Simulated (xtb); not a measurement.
# GFN2-xTB run of CHFO (formyl fluoride)

Aim: a structure relaxation of CHFO (formyl fluoride). 

The results are computed with xtb 6.7.1 later snapshot.

2 further runs of the same task are left out: 2 set aside as unsound or not needed.

**The experiment to reproduce.**

NIST CCCBDB quotes, for the gas: dipole moment 2.02 D.

The runs below are set against these values where they give the same quantity.

## (1) The system as given

CHFO has 4 atoms, charge 0, and is taken as a singlet. As SMILES, `O=CF`. The coordinates come from a PBE0-D4/def2-TZVP relaxation. The run starts from this shape.

Bond lengths: O1–C2 1.174 Å, C2–F3 1.336 Å, C2–H4 1.097 Å. Angles: O1–C2–F3 122.9°, O1–C2–H4 127.8°, F3–C2–H4 109.3°.

## (2) A geometry optimisation at GFN2-xTB

Input file mol.xyz:

```xyz
4
CHFO
O     -0.88934     0.20118     0.82774
C     -0.04640     0.06752     0.02162
F      0.58520    -1.09181    -0.18182
H      0.35054     0.82312    -0.66755
```

Started as:

```bash
xtb mol.xyz -c 0 --opt vtight | tee out.txt
```

Output:

```text
* xtb version 6.7.1
[...]
          :  # basis functions                  13          :
[...]
          :  # electrons                        18          :
[...]
          :  Hamiltonian                  GFN2-xTB          :
[...]
          :  net charge                          0          :
          :  unpaired electrons                  0          :
[...]
   *** convergence criteria satisfied after 9 iterations ***
[...]
   *** GEOMETRY OPTIMIZATION CONVERGED AFTER 7 ITERATIONS ***
[...]
   *** convergence criteria satisfied after 3 iterations ***
[...]
         ::                     SUMMARY                     ::
         :::::::::::::::::::::::::::::::::::::::::::::::::::::
         :: total energy             -11.424818540638 Eh    ::
         :: gradient norm              0.000061541251 Eh/a0 ::
         :: HOMO-LUMO gap              4.967622230503 eV    ::
         ::.................................................::
         :: SCC energy               -11.500372797149 Eh    ::
         :: -> isotropic ES            0.029295880028 Eh    ::
         :: -> anisotropic ES          0.001921667542 Eh    ::
         :: -> anisotropic XC         -0.003517929144 Eh    ::
         :: -> dispersion             -0.000848279643 Eh    ::
         :: repulsion energy           0.075554256511 Eh    ::
         :: add. restraining           0.000000000000 Eh    ::
         :: total charge               0.000000000000 e     ::
         :::::::::::::::::::::::::::::::::::::::::::::::::::::
[...]
         9        2.0000           -0.4847315             -13.1902 (HOMO)
        10                         -0.3021748              -8.2226 (LUMO)
[...]
     #   Z          covCN         q      C6AA      α(0)
     1   8          0.856    -0.253    18.959     5.838
     2   6          2.563     0.368    20.806     7.456
     3   9          0.785    -0.176    10.989     3.916
     4   1          0.923     0.061     2.187     2.313
[...]
     #   Z sym  total        # sym  WBO       # sym  WBO       # sym  WBO
 ---------------------------------------------------------------------------
     1   8      2.182 --     2      1.962     3      0.167
     2   6      3.882 --     1      1.962     3      0.999     4      0.921
     3   9      1.189 --     2      0.999     1      0.167
     4   1      0.996 --     2      0.921
 ---------------------------------------------------------------------------
[...]
molecular dipole:
                 x           y           z       tot (Debye)
 q only:        0.238       0.414      -0.399
   full:        0.355       0.489      -0.546       2.071
molecular quadrupole (traceless):
[...]
          | TOTAL ENERGY              -11.424818540638 Eh   |
          | GRADIENT NORM               0.000061541251 Eh/α |
          | HOMO-LUMO GAP               4.967622230503 eV   |
           -------------------------------------------------
[...]
```

Standard error:

```text
normal termination of xtb
```

Wall time 0.04 s (1 thread of Arm Neoverse N1, shared host).

Steps, from the record of the run:

| step | energy from the first frame kept (eV) |
| --- | --- |
| 0 | 0.0000 |
| 1 | -0.0008 |
| 2 | -0.0014 |
| 3 | 0.0039 |
| 4 | -0.0008 |
| 5 | -0.0014 |
| 6 | -0.0014 |

After the run. Bond lengths: O1–C2 1.171 Å, C2–F3 1.341 Å, C2–H4 1.098 Å. Angles: O1–C2–F3 122.3°, O1–C2–H4 129.0°, F3–C2–H4 108.7°.

## (3) Results

At GFN2-xTB:

| quantity | value |
| --- | --- |
| total energy at the end | -11.42482 Eh |
| dipole moment | 2.07 D |
| HOMO energy | -13.19 eV |
| LUMO energy | -8.22 eV |
| HOMO–LUMO gap | 4.97 eV |
| dispersion energy | -2.23 kJ/mol |
| mean polarisability (D4 model) | 19.5 bohr³ |

What this shows: At the final geometry: Bond lengths: O1–C2 1.171 Å, C2–F3 1.341 Å, C2–H4 1.098 Å. Angles: O1–C2–F3 122.3°, O1–C2–H4 129.0°, F3–C2–H4 108.7°. The optimisation took 7 steps and changed the energy by -0.001 eV. Experiment gives 2.02 D for the dipole moment (NIST CCCBDB), so the computed value is 0.05 D (2.5 %) too high.
